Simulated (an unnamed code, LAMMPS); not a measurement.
## Wurtzite GaN, bulk modulus

Reference value: 210 GPa (measured, temperature not stated, not corrected to a static lattice, our sources range from 187 to 237; as tabulated in Toher et al. (2017), arXiv:1611.05714).

Problem. What do Tersoff GaN.tersoff, LDA, PBE, PBEsol, revPBE, RPBE, PBE-D3(BJ), PBE-D4, PBEsol-D3(BJ), rVV10, r²SCAN, r²SCAN+rVV10 give, and how far is each from the reference?

Solution. 
```json
[
 {"level (code)": "Tersoff GaN.tersoff (LAMMPS)", "value (GPa)": "208", "cell (Å³/atom)": "11.38", "difference (%)": "-1.0"},
 {"level (code)": "LDA (unnamed code)", "value (GPa)": "203", "cell (Å³/atom)": "11.05", "difference (%)": "-3.3"},
 {"level (code)": "PBE (unnamed code)", "value (GPa)": "172", "cell (Å³/atom)": "11.76", "difference (%)": "-18.1"},
 {"level (code)": "PBEsol (unnamed code)", "value (GPa)": "189", "cell (Å³/atom)": "11.37", "difference (%)": "-10.0"},
 {"level (code)": "revPBE (unnamed code)", "value (GPa)": "164", "cell (Å³/atom)": "11.96", "difference (%)": "-22"},
 {"level (code)": "RPBE (unnamed code)", "value (GPa)": "161", "cell (Å³/atom)": "12.04", "difference (%)": "-23"},
 {"level (code)": "PBE-D3(BJ) (unnamed code)", "value (GPa)": "181", "cell (Å³/atom)": "11.52", "difference (%)": "-13.8"},
 {"level (code)": "PBE-D4 (unnamed code)", "value (GPa)": "186", "cell (Å³/atom)": "11.40", "difference (%)": "-11.4"},
 {"level (code)": "PBEsol-D3(BJ) (unnamed code)", "value (GPa)": "197", "cell (Å³/atom)": "11.18", "difference (%)": "-6.2"},
 {"level (code)": "rVV10 (unnamed code)", "value (GPa)": "168", "cell (Å³/atom)": "11.93", "difference (%)": "-20"},
 {"level (code)": "r²SCAN (unnamed code)", "value (GPa)": "197", "cell (Å³/atom)": "11.37", "difference (%)": "-6.2"},
 {"level (code)": "r²SCAN+rVV10 (unnamed code)", "value (GPa)": "200", "cell (Å³/atom)": "11.30", "difference (%)": "-4.8"}
]
```

The levels aren't ranked against this reference (sources at odds).

The reference isn't brought to a static lattice, while the calculations are for one, so the differences are not the levels' errors alone. A static lattice is as a rule stiffer than a warm one, by over a tenth in soft solids.  Each level is taken at its own relaxed cell. Cutoffs differ between the levels. The unnamed code's density-functional and Hartree–Fock values are scalar-relativistic unless marked +SOC, with PAW data made under PBE.

Empirical potentials (Tersoff GaN.tersoff) are fitted to chosen data: where that held the value shown, agreement is built in, and what lay outside the fit can be far off.

Differences are worked out from the printed values.

The unnamed code is a program for electronic structure.
